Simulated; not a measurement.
# AlBH2 (singlet): PBE0, B3LYP, wB97M-V over a scan of the scale of all distances, cc-pVDZ, part 2 of 3

Gaussian basis; cc-pVDZ, all electrons in the functionals. Earlier steps stand in the parts before.

## (12) B3LYP, 1.099

The input, in.yaml:

```yaml
crystal:
  periodic: [false, false, false]
  atoms:
    - {symbol: B, position_ang: [0.000000, 0.000000, 1.631779]}
    - {symbol: Al, position_ang: [0.000000, 0.000000, -0.830477]}
    - {symbol: H, position_ang: [0.000000, 1.104473, 2.364412]}
    - {symbol: H, position_ang: [0.000000, -1.104473, 2.364412]}
basis:
  gaussian: {orbitals: cc-pVDZ}
magnetization: {spin_polarized: true, initial_magnetization: 0}
hamiltonian: {xc: {name: B3LYP}}
```

Command:

```sh
dft run in.yaml --threads 1 --pin off --events-out ev --progress --plain --max-ram 2393MiB
```

What it wrote (excerpt; [...] marks lines left out):

```text
Functional definition: B3LYP
  name "B3LYP"
  cite "Stephens, Devlin, Chabalowski & Frisch, J. Phys. Chem. 98, 11623 (1994) doi:10.1021/j100096a001"
  cite "Becke, Phys. Rev. A 38, 3098 (1988) doi:10.1103/PhysRevA.38.3098"
  cite "Lee, Yang & Parr, Phys. Rev. B 37, 785 (1988) doi:10.1103/PhysRevB.37.785"
  cite "Vosko, Wilk & Nusair, Can. J. Phys. 58, 1200 (1980) doi:10.1139/p80-159"
[...]
401 factors; integrals over basis functions are off by at most 1.1e-3 eV
[...]
mean field -7303.37104391 eV, -268.3939354610 hartree, gradient 5.5e-6 eV, S^2 0.000000; 2 other end points of the search recorded, 0 dependent functions left out
reference -7303.37125299 eV, -268.3939431447 hartree; 10, 10 occupied and 32, 32 virtual orbitals, 401 factors
Total energy: -7303.37125299 eV, -268.3939431447 hartree
```

Wall time 1.7 s (1 thread of Arm Neoverse V2, shared host).

From the report: ⟨S²⟩ of the determinant 0.000 (pure singlet: 0.00).

From 1.000: +7.9 kcal/mol.

## (13) B3LYP, 1.322

The input, in.yaml:

```yaml
crystal:
  periodic: [false, false, false]
  atoms:
    - {symbol: B, position_ang: [0.000000, 0.000000, 1.962886]}
    - {symbol: Al, position_ang: [0.000000, 0.000000, -0.998990]}
    - {symbol: H, position_ang: [0.000000, 1.328584, 2.844179]}
    - {symbol: H, position_ang: [0.000000, -1.328584, 2.844179]}
basis:
  gaussian: {orbitals: cc-pVDZ}
magnetization: {spin_polarized: true, initial_magnetization: 0}
hamiltonian: {xc: {name: B3LYP}}
```

Same command.

What it wrote (excerpt; [...] marks lines left out):

```text
Functional definition: B3LYP
  name "B3LYP"
  cite "Stephens, Devlin, Chabalowski & Frisch, J. Phys. Chem. 98, 11623 (1994) doi:10.1021/j100096a001"
  cite "Becke, Phys. Rev. A 38, 3098 (1988) doi:10.1103/PhysRevA.38.3098"
  cite "Lee, Yang & Parr, Phys. Rev. B 37, 785 (1988) doi:10.1103/PhysRevB.37.785"
  cite "Vosko, Wilk & Nusair, Can. J. Phys. 58, 1200 (1980) doi:10.1139/p80-159"
[...]
403 factors; integrals over basis functions are off by at most 9.8e-4 eV
[...]
mean field -7301.13850626 eV, -268.3118912155 hartree, gradient 7.5e-6 eV, S^2 0.000000; 2 other end points of the search recorded, 0 dependent functions left out
reference -7301.13873676 eV, -268.3118996863 hartree; 10, 10 occupied and 32, 32 virtual orbitals, 403 factors
Total energy: -7301.13873676 eV, -268.3118996863 hartree
```

Run time: 1.5 s. Hardware: 1 thread of Arm Neoverse V2, shared host.

From the report: ⟨S²⟩ of the determinant 0.000 (pure singlet: 0.00).

From 1.000: +59.4 kcal/mol.

## (14) B3LYP, 1.503

The input, in.yaml:

```yaml
crystal:
  periodic: [false, false, false]
  atoms:
    - {symbol: B, position_ang: [0.000000, 0.000000, 2.231632]}
    - {symbol: Al, position_ang: [0.000000, 0.000000, -1.135765]}
    - {symbol: H, position_ang: [0.000000, 1.510485, 3.233586]}
    - {symbol: H, position_ang: [0.000000, -1.510485, 3.233586]}
basis:
  gaussian: {orbitals: cc-pVDZ}
magnetization: {spin_polarized: true, initial_magnetization: 0}
hamiltonian: {xc: {name: B3LYP}}
```

The command is unchanged.

What it wrote (excerpt; [...] marks lines left out):

```text
Functional definition: B3LYP
  name "B3LYP"
  cite "Stephens, Devlin, Chabalowski & Frisch, J. Phys. Chem. 98, 11623 (1994) doi:10.1021/j100096a001"
  cite "Becke, Phys. Rev. A 38, 3098 (1988) doi:10.1103/PhysRevA.38.3098"
  cite "Lee, Yang & Parr, Phys. Rev. B 37, 785 (1988) doi:10.1103/PhysRevB.37.785"
  cite "Vosko, Wilk & Nusair, Can. J. Phys. 58, 1200 (1980) doi:10.1139/p80-159"
[...]
405 factors; integrals over basis functions are off by at most 1.0e-3 eV
[...]
mean field -7299.06713301 eV, -268.2357696528 hartree, gradient 8.7e-6 eV, S^2 0.000000; 3 other end points of the search recorded, 0 dependent functions left out
reference -7299.06738295 eV, -268.2357788379 hartree; 10, 10 occupied and 32, 32 virtual orbitals, 405 factors
Total energy: -7299.06738295 eV, -268.2357788379 hartree
```

It took 1.6 s on 1 thread of Arm Neoverse V2, shared host.

From the report: ⟨S²⟩ of the determinant 0.000 (pure singlet: 0.00).

From 1.000: +107.1 kcal/mol.

## (15) B3LYP, 1.782

The input, in.yaml:

```yaml
crystal:
  periodic: [false, false, false]
  atoms:
    - {symbol: B, position_ang: [0.000000, 0.000000, 2.645888]}
    - {symbol: Al, position_ang: [0.000000, 0.000000, -1.346596]}
    - {symbol: H, position_ang: [0.000000, 1.790874, 3.833833]}
    - {symbol: H, position_ang: [0.000000, -1.790874, 3.833833]}
basis:
  gaussian: {orbitals: cc-pVDZ}
magnetization: {spin_polarized: true, initial_magnetization: 0}
hamiltonian: {xc: {name: B3LYP}}
```

Same command.

What it wrote (excerpt; [...] marks lines left out):

```text
Functional definition: B3LYP
  name "B3LYP"
  cite "Stephens, Devlin, Chabalowski & Frisch, J. Phys. Chem. 98, 11623 (1994) doi:10.1021/j100096a001"
  cite "Becke, Phys. Rev. A 38, 3098 (1988) doi:10.1103/PhysRevA.38.3098"
  cite "Lee, Yang & Parr, Phys. Rev. B 37, 785 (1988) doi:10.1103/PhysRevB.37.785"
  cite "Vosko, Wilk & Nusair, Can. J. Phys. 58, 1200 (1980) doi:10.1139/p80-159"
[...]
403 factors; integrals over basis functions are off by at most 8.6e-4 eV
[...]
mean field -7296.58375287 eV, -268.1445071158 hartree, gradient 8.8e-6 eV, S^2 0.567527; 12 other end points of the search recorded, 0 dependent functions left out
reference -7296.58402519 eV, -268.1445171236 hartree; 10, 10 occupied and 32, 32 virtual orbitals, 403 factors
Total energy: -7296.58402519 eV, -268.1445171236 hartree
```

Wall time 8 s (1 thread of Arm Neoverse V2, shared host).

From the report: ⟨S²⟩ of the determinant 0.568 (pure singlet: 0.00). The determinant is far from a pure spin state, so its energy mixes those of several spin states (harmless only where they are near-degenerate, as at dissociation).

From 1.000: +164.4 kcal/mol.

## (16) B3LYP, 2.018

The input, in.yaml:

```yaml
crystal:
  periodic: [false, false, false]
  atoms:
    - {symbol: B, position_ang: [0.000000, 0.000000, 2.996297]}
    - {symbol: Al, position_ang: [0.000000, 0.000000, -1.524933]}
    - {symbol: H, position_ang: [0.000000, 2.028050, 4.341568]}
    - {symbol: H, position_ang: [0.000000, -2.028050, 4.341568]}
basis:
  gaussian: {orbitals: cc-pVDZ}
magnetization: {spin_polarized: true, initial_magnetization: 0}
hamiltonian: {xc: {name: B3LYP}}
```

The command is unchanged.

What it wrote (excerpt; [...] marks lines left out):

```text
Functional definition: B3LYP
  name "B3LYP"
  cite "Stephens, Devlin, Chabalowski & Frisch, J. Phys. Chem. 98, 11623 (1994) doi:10.1021/j100096a001"
  cite "Becke, Phys. Rev. A 38, 3098 (1988) doi:10.1103/PhysRevA.38.3098"
  cite "Lee, Yang & Parr, Phys. Rev. B 37, 785 (1988) doi:10.1103/PhysRevB.37.785"
  cite "Vosko, Wilk & Nusair, Can. J. Phys. 58, 1200 (1980) doi:10.1139/p80-159"
[...]
399 factors; integrals over basis functions are off by at most 1.3e-3 eV
[...]
mean field -7295.38878619 eV, -268.1005929003 hartree, gradient 1.8e-6 eV, S^2 1.056484; 19 other end points of the search recorded, 0 dependent functions left out
reference -7295.38907779 eV, -268.1006036166 hartree; 10, 10 occupied and 32, 32 virtual orbitals, 399 factors
Total energy: -7295.38907779 eV, -268.1006036166 hartree
```

It took 12 s on 1 thread of Arm Neoverse V2, shared host.

From the report: ⟨S²⟩ of the determinant 1.056 (pure singlet: 0.00). The determinant is far from a pure spin state, so its energy mixes those of several spin states (harmless only where they are near-degenerate, as at dissociation).

From 1.000: +192.0 kcal/mol.

## (17) B3LYP, 2.447

The input, in.yaml:

```yaml
crystal:
  periodic: [false, false, false]
  atoms:
    - {symbol: B, position_ang: [0.000000, 0.000000, 3.633270]}
    - {symbol: Al, position_ang: [0.000000, 0.000000, -1.849114]}
    - {symbol: H, position_ang: [0.000000, 2.459186, 5.264528]}
    - {symbol: H, position_ang: [0.000000, -2.459186, 5.264528]}
basis:
  gaussian: {orbitals: cc-pVDZ}
magnetization: {spin_polarized: true, initial_magnetization: 0}
hamiltonian: {xc: {name: B3LYP}}
```

Launched as before.

What it wrote (excerpt; [...] marks lines left out):

```text
Functional definition: B3LYP
  name "B3LYP"
  cite "Stephens, Devlin, Chabalowski & Frisch, J. Phys. Chem. 98, 11623 (1994) doi:10.1021/j100096a001"
  cite "Becke, Phys. Rev. A 38, 3098 (1988) doi:10.1103/PhysRevA.38.3098"
  cite "Lee, Yang & Parr, Phys. Rev. B 37, 785 (1988) doi:10.1103/PhysRevB.37.785"
  cite "Vosko, Wilk & Nusair, Can. J. Phys. 58, 1200 (1980) doi:10.1139/p80-159"
[...]
401 factors; integrals over basis functions are off by at most 4.7e-4 eV
[...]
mean field -7294.38743874 eV, -268.0637940604 hartree, gradient 5.8e-6 eV, S^2 1.617116; 17 other end points of the search recorded, 0 dependent functions left out
reference -7294.38777288 eV, -268.0638063397 hartree; 10, 10 occupied and 32, 32 virtual orbitals, 401 factors
Total energy: -7294.38777288 eV, -268.0638063397 hartree
```

Wall time 13 s (1 thread of Arm Neoverse V2, shared host).

From the report: ⟨S²⟩ of the determinant 1.617 (pure singlet: 0.00). The determinant is far from a pure spin state, so its energy mixes those of several spin states (harmless only where they are near-degenerate, as at dissociation).

From 1.000: +215.0 kcal/mol.

## (18) wB97M-V, 0.872

The input, in.yaml:

```yaml
crystal:
  periodic: [false, false, false]
  atoms:
    - {symbol: B, position_ang: [0.000000, 0.000000, 1.294733]}
    - {symbol: Al, position_ang: [0.000000, 0.000000, -0.658940]}
    - {symbol: H, position_ang: [0.000000, 0.876343, 1.876039]}
    - {symbol: H, position_ang: [0.000000, -0.876343, 1.876039]}
basis:
  gaussian: {orbitals: cc-pVDZ}
magnetization: {spin_polarized: true, initial_magnetization: 0}
hamiltonian: {xc: {name: wB97M-V}}
output: {orbitals: {seedname: orbitals}}
```

The command is unchanged.

What it wrote (excerpt; [...] marks lines left out):

```text
Functional definition: wB97M-V
  name "wB97M-V"
  cite "Mardirossian & Head-Gordon, J. Chem. Phys. 144, 214110 (2016) doi:10.1063/1.4952647"
  cite "Becke, J. Chem. Phys. 107, 8554 (1997) doi:10.1063/1.475007"
  cite "Vydrov & Van Voorhis, J. Chem. Phys. 133, 244103 (2010) doi:10.1063/1.3521275"
  # Of w^i u^j: cxij and so on, Table III.
[...]
  gx(w, u) = 1 - cx + cx01*u + cx10*w
[...]
399 factors; integrals over basis functions are off by at most 7.0e-4 eV
151 factors; integrals over basis functions are off by at most 8.9e-6 eV
[...]
mean field -7300.78027470 eV, -268.2987264486 hartree, gradient 7.4e-6 eV, S^2 0.333559; 8 other end points of the search recorded, 0 dependent functions left out
reference -7300.78030886 eV, -268.2987277040 hartree; 10, 10 occupied and 32, 32 virtual orbitals, 399 factors
Total energy: -7300.78030886 eV, -268.2987277040 hartree
```

It took 15 s on 1 thread of Arm Neoverse V2, shared host.

From the report: ⟨S²⟩ of the determinant 0.334 (pure singlet: 0.00).

## (19) wB97M-V, 1.000

The input, in.yaml:

```yaml
crystal:
  periodic: [false, false, false]
  atoms:
    - {symbol: B, position_ang: [0.000000, 0.000000, 1.484785]}
    - {symbol: Al, position_ang: [0.000000, 0.000000, -0.755666]}
    - {symbol: H, position_ang: [0.000000, 1.004980, 2.151421]}
    - {symbol: H, position_ang: [0.000000, -1.004980, 2.151421]}
basis:
  gaussian: {orbitals: cc-pVDZ}
magnetization: {spin_polarized: true, initial_magnetization: 0}
hamiltonian: {xc: {name: wB97M-V}}
output: {orbitals: {seedname: orbitals}}
```

Launched as before.

What it wrote (excerpt; [...] marks lines left out):

```text
Functional definition: wB97M-V
  name "wB97M-V"
  cite "Mardirossian & Head-Gordon, J. Chem. Phys. 144, 214110 (2016) doi:10.1063/1.4952647"
  cite "Becke, J. Chem. Phys. 107, 8554 (1997) doi:10.1063/1.475007"
  cite "Vydrov & Van Voorhis, J. Chem. Phys. 133, 244103 (2010) doi:10.1063/1.3521275"
  # Of w^i u^j: cxij and so on, Table III.
[...]
  gx(w, u) = 1 - cx + cx01*u + cx10*w
[...]
401 factors; integrals over basis functions are off by at most 9.1e-4 eV
151 factors; integrals over basis functions are off by at most 9.2e-6 eV
[...]
mean field -7301.98182549 eV, -268.3428826257 hartree, gradient 2.5e-5 eV, S^2 0.000000; 3 other end points of the search recorded, 0 dependent functions left out
reference -7301.98186106 eV, -268.3428839330 hartree; 10, 10 occupied and 32, 32 virtual orbitals, 401 factors
Total energy: -7301.98186106 eV, -268.3428839330 hartree
```

It took 6.5 s on 1 thread of Arm Neoverse V2, shared host.

From the report: ⟨S²⟩ of the determinant 0.000 (pure singlet: 0.00).

## (20) wB97M-V, 1.099

The input, in.yaml:

```yaml
crystal:
  periodic: [false, false, false]
  atoms:
    - {symbol: B, position_ang: [0.000000, 0.000000, 1.631779]}
    - {symbol: Al, position_ang: [0.000000, 0.000000, -0.830477]}
    - {symbol: H, position_ang: [0.000000, 1.104473, 2.364412]}
    - {symbol: H, position_ang: [0.000000, -1.104473, 2.364412]}
basis:
  gaussian: {orbitals: cc-pVDZ}
magnetization: {spin_polarized: true, initial_magnetization: 0}
hamiltonian: {xc: {name: wB97M-V}}
output: {forces: true, orbitals: {seedname: orbitals}}
```

Launched as before.

What it wrote (excerpt; [...] marks lines left out):

```text
Functional definition: wB97M-V
  name "wB97M-V"
  cite "Mardirossian & Head-Gordon, J. Chem. Phys. 144, 214110 (2016) doi:10.1063/1.4952647"
  cite "Becke, J. Chem. Phys. 107, 8554 (1997) doi:10.1063/1.475007"
  cite "Vydrov & Van Voorhis, J. Chem. Phys. 133, 244103 (2010) doi:10.1063/1.3521275"
  # Of w^i u^j: cxij and so on, Table III.
[...]
  gx(w, u) = 1 - cx + cx01*u + cx10*w
[...]
Total energy: -7301.62159849 eV, -268.3296445276 hartree
Atom 0 at     0.000000     0.000000     1.631779 Å, force    -0.000000    -0.000000     0.927486 eV/Å
Atom 1 at     0.000000     0.000000    -0.830477 Å, force     0.000000     0.000000     1.071612 eV/Å
Atom 2 at     0.000000     1.104473     2.364412 Å, force     0.000000    -1.617426    -0.999549 eV/Å
Atom 3 at     0.000000    -1.104473     2.364412 Å, force    -0.000000     1.617426    -0.999549 eV/Å
Dipole moment:     0.000000    -0.000000    -0.216505 e Å
```

It took 6 s on 1 thread of Arm Neoverse V2, shared host.

From the report: ⟨S²⟩ of the determinant 0.000 (pure singlet: 0.00).

From 1.000: +8.3 kcal/mol.

## (21) wB97M-V, 1.322

The input, in.yaml:

```yaml
crystal:
  periodic: [false, false, false]
  atoms:
    - {symbol: B, position_ang: [0.000000, 0.000000, 1.962886]}
    - {symbol: Al, position_ang: [0.000000, 0.000000, -0.998990]}
    - {symbol: H, position_ang: [0.000000, 1.328584, 2.844179]}
    - {symbol: H, position_ang: [0.000000, -1.328584, 2.844179]}
basis:
  gaussian: {orbitals: cc-pVDZ}
magnetization: {spin_polarized: true, initial_magnetization: 0}
hamiltonian: {xc: {name: wB97M-V}}
output: {orbitals: {seedname: orbitals}}
```

The command is unchanged.

What it wrote:

```text
Functional definition: wB97M-V
  name "wB97M-V"
  cite "Mardirossian & Head-Gordon, J. Chem. Phys. 144, 214110 (2016) doi:10.1063/1.4952647"
  cite "Becke, J. Chem. Phys. 107, 8554 (1997) doi:10.1063/1.475007"
  cite "Vydrov & Van Voorhis, J. Chem. Phys. 133, 244103 (2010) doi:10.1063/1.3521275"
  # Of w^i u^j: cxij and so on, Table III.
  parameter omega = 0.3/bohr
  parameter cx = 0.15
  parameter cx01 = 1.007
  parameter cx10 = 0.259
  parameter css00 = 0.443
  parameter css04 = -1.437
  parameter css10 = -4.535
  parameter css20 = -3.390
  parameter css43 = 4.278
  parameter cos00 = 1.000
  parameter cos10 = 1.358
  parameter cos20 = 2.924
  parameter cos21 = -8.812
  parameter cos60 = -1.390
  parameter cos61 = 9.142
  parameter b = 6.0
  parameter c = 0.01
  gx(w, u) = 1 - cx + cx01*u + cx10*w
  gss(w, u) = css00 + css04*u^4 + css10*w + css20*w^2 + css43*w^4*u^3
  gos(w, u) = cos00 + cos10*w + (cos20 + cos21*u)*w^2 + (cos60 + cos61*u)*w^6
  exchange = spin_sum(e_x_unif_sr(omega)*gx(b97_w, b97_u_x)) + cx*exact_x_sr(omega) + exact_x_lr(omega)
  correlation = spin_sum(e_c_pw_mod_same_spin*gss(b97_w, b97_u_same))
      + integral(e_c_pw_mod_opposite_spin*gos(b97_w_opposite, b97_u_opposite)) + vv10(b, c)
403 factors; integrals over basis functions are off by at most 9.8e-4 eV
152 factors; integrals over basis functions are off by at most 1.9e-5 eV
mean field evaluation 1: about -7298.1206 eV, gradient 7.6e0 eV
mean field evaluation 2: about -7299.1312 eV, gradient 3.3e0 eV
mean field evaluation 4: about -7299.2687 eV, gradient 3.7e-1 eV
mean field evaluation 8: about -7299.2835 eV, gradient 1.4e-2 eV
mean field evaluation 16: about -7298.5386 eV, gradient 2.5e0 eV
mean field -7299.28351363 eV, -268.2437214938 hartree, gradient 3.1e-5 eV, S^2 0.000000; 1 other end points of the search recorded, 0 dependent functions left out
reference -7299.28355331 eV, -268.2437229520 hartree; 10, 10 occupied and 32, 32 virtual orbitals, 403 factors
Total energy: -7299.28355331 eV, -268.2437229520 hartree
```

Run time: 5 s. Hardware: 1 thread of Arm Neoverse V2, shared host.

From the report: ⟨S²⟩ of the determinant 0.000 (pure singlet: 0.00).

From 1.000: +62.2 kcal/mol.

## (22) wB97M-V, 1.503

The input, in.yaml:

```yaml
crystal:
  periodic: [false, false, false]
  atoms:
    - {symbol: B, position_ang: [0.000000, 0.000000, 2.231632]}
    - {symbol: Al, position_ang: [0.000000, 0.000000, -1.135765]}
    - {symbol: H, position_ang: [0.000000, 1.510485, 3.233586]}
    - {symbol: H, position_ang: [0.000000, -1.510485, 3.233586]}
basis:
  gaussian: {orbitals: cc-pVDZ}
magnetization: {spin_polarized: true, initial_magnetization: 0}
hamiltonian: {xc: {name: wB97M-V}}
output: {orbitals: {seedname: orbitals}}
```

Same command.

What it wrote:

```text
Functional definition: wB97M-V
  name "wB97M-V"
  cite "Mardirossian & Head-Gordon, J. Chem. Phys. 144, 214110 (2016) doi:10.1063/1.4952647"
  cite "Becke, J. Chem. Phys. 107, 8554 (1997) doi:10.1063/1.475007"
  cite "Vydrov & Van Voorhis, J. Chem. Phys. 133, 244103 (2010) doi:10.1063/1.3521275"
  # Of w^i u^j: cxij and so on, Table III.
  parameter omega = 0.3/bohr
  parameter cx = 0.15
  parameter cx01 = 1.007
  parameter cx10 = 0.259
  parameter css00 = 0.443
  parameter css04 = -1.437
  parameter css10 = -4.535
  parameter css20 = -3.390
  parameter css43 = 4.278
  parameter cos00 = 1.000
  parameter cos10 = 1.358
  parameter cos20 = 2.924
  parameter cos21 = -8.812
  parameter cos60 = -1.390
  parameter cos61 = 9.142
  parameter b = 6.0
  parameter c = 0.01
  gx(w, u) = 1 - cx + cx01*u + cx10*w
  gss(w, u) = css00 + css04*u^4 + css10*w + css20*w^2 + css43*w^4*u^3
  gos(w, u) = cos00 + cos10*w + (cos20 + cos21*u)*w^2 + (cos60 + cos61*u)*w^6
  exchange = spin_sum(e_x_unif_sr(omega)*gx(b97_w, b97_u_x)) + cx*exact_x_sr(omega) + exact_x_lr(omega)
  correlation = spin_sum(e_c_pw_mod_same_spin*gss(b97_w, b97_u_same))
      + integral(e_c_pw_mod_opposite_spin*gos(b97_w_opposite, b97_u_opposite)) + vv10(b, c)
405 factors; integrals over basis functions are off by at most 1.0e-3 eV
152 factors; integrals over basis functions are off by at most 2.3e-5 eV
mean field evaluation 1: about -7295.3537 eV, gradient 8.5e0 eV
mean field evaluation 2: about -7296.9022 eV, gradient 3.4e0 eV
mean field evaluation 4: about -7297.0851 eV, gradient 4.7e-1 eV
mean field evaluation 8: about -7297.0961 eV, gradient 2.6e-2 eV
mean field evaluation 16: about -7297.0962 eV, gradient 8.9e-5 eV
mean field evaluation 32: about -7296.8608 eV, gradient 1.9e0 eV
mean field -7297.09615454 eV, -268.1633375298 hartree, gradient 1.2e-5 eV, S^2 0.000000; 4 other end points of the search recorded, 0 dependent functions left out
reference -7297.09619671 eV, -268.1633390797 hartree; 10, 10 occupied and 32, 32 virtual orbitals, 405 factors
Total energy: -7297.09619671 eV, -268.1633390797 hartree
```

It took 6.5 s on 1 thread of Arm Neoverse V2, shared host.

From the report: ⟨S²⟩ of the determinant 0.000 (pure singlet: 0.00).

From 1.000: +112.7 kcal/mol.

(Continued in part 3 of 3.)
